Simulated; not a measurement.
Computed properties of Hf$_{3}$N$_{4}$

Hf$_{3}$N$_{4}$:
```
CELL_PARAMETERS angstrom
     -3.36714     3.36714     3.36714
      3.36714    -3.36714     3.36714
      3.36714     3.36714    -3.36714
ATOMIC_POSITIONS crystal
  Hf 0.25000 0.62500 0.37500
  Hf 0.37500 0.25000 0.62500
  Hf 0.75000 0.87500 0.12500
  Hf 0.12500 0.75000 0.87500
  Hf 0.62500 0.37500 0.25000
  Hf 0.87500 0.12500 0.75000
  N  0.13301 0.13301 0.13301
  N  0.86699 0.50000 0.00000
  N  0.50000 0.00000 0.36699
  N  0.00000 0.86699 0.50000
  N  0.36699 0.50000 0.00000
  N  0.63301 0.63301 0.63301
  N  0.00000 0.36699 0.50000
  N  0.50000 0.00000 0.86699
```

Space group I-43d (No. 220); conventional cell a = 6.7343 Å, b = 6.7343 Å, c = 6.7343 Å, α = 90.00°, β = 90.00°, γ = 90.00°.

Method: PBE in a plane-wave PAW code. Geometry: relaxed at this level of theory. Other levels are named where they apply.

### Cell and energy

- Volume per atom: 10.91 Å³
- Density: 12.86 g/cm³
- Formation energy from the elements (no fitted shifts): -145 kJ/mol of atoms

### Electronic structure

- Band gap = 1.04 eV (direct)
- Valence-band maximum = at Γ
- Conduction-band minimum = at Γ
- Electron effective mass, band 1 of 2 at the edge = 0.46 along [100], 0.41 along [110], 0.38 along [111] (mₑ)
- Electron effective mass, band 2 of 2 at the edge = 0.32 along [100], 0.35 along [110], 0.38 along [111] (mₑ)
- Hole effective mass, band 1 of 3 at the edge = 1.9 along [100], 1.9 along [110], 0.81 along [111] (mₑ)
- Hole effective mass, band 2 of 3 at the edge = 1.9 along [100], 0.63 along [110], 0.81 along [111] (mₑ)
- Hole effective mass, band 3 of 3 at the edge = 0.21 along [100], 0.27 along [110], 0.30 along [111] (mₑ)
- Hole effective mass with spin–orbit coupling, band 1 of 2 at the edge = 1.7 along [100], 0.96 along [110], 0.79 along [111] (mₑ)
- Hole effective mass with spin–orbit coupling, band 2 of 2 at the edge = 0.29 along [100], 0.33 along [110], 0.36 along [111] (mₑ)
- HSE06 gap on the PBE cell = 1.97 eV
- Gap with spin–orbit coupling = 0.93 eV

### Mechanics

Elastic constants (relaxed ions, GPa): C11 = 383, C12 = 120, C44 = 108
Mechanical stability: stable (all eigenvalues of C positive)
Hill bulk and shear moduli: 208 and 117 GPa
Young's modulus: 295 GPa
Poisson's ratio: 0.26
Debye temperature from the elastic constants: 450 K
Piezoelectric stress constants (proper, relaxed ions, C/m²): e14 = e25 = e36 = -1.17

### Phonons

Highest zone-centre frequency (without LO–TO term): 668 cm⁻¹
Zone-centre stability: no imaginary mode at Γ
Dynamical stability on the path: stable (no imaginary branch)
Zero-point energy: 64.7 meV/atom
Vibrational entropy at 300 K: 20.9 J/(K·mol of atoms)

### Charges

Bader charges: Hf +2.27, N -1.70 e

Measured values beside these (the calculation is for a static lattice, so differences also hold thermal and zero-point effects unless the basis says static lattice):

| quantity | measured | PBE | basis and source |
|---|---|---|---|
| gap (eV) | 1.80 | 1.04 (0.93 with spin–orbit coupling); HSE06 1.97 | N 1s X-ray absorption and emission; temperature not stated; as given in Mikhail Yablonskikh, Dmytro Dzivenko, Judith Bourguille et al., physica status solidi (a) (2013), doi:10.1002/pssa.201330338 |

The PBE relaxation kept the symmetry of its start. The run is not spin-polarised. Signs of piezoelectric constants follow the polarity of the cell as given. The references are the lowest solids computed at this level, not always the standard phases (solids in place of the gases). Spin–orbit coupling is left out wherever it is not named.

Potentials: the later of the program's two PAW sets.
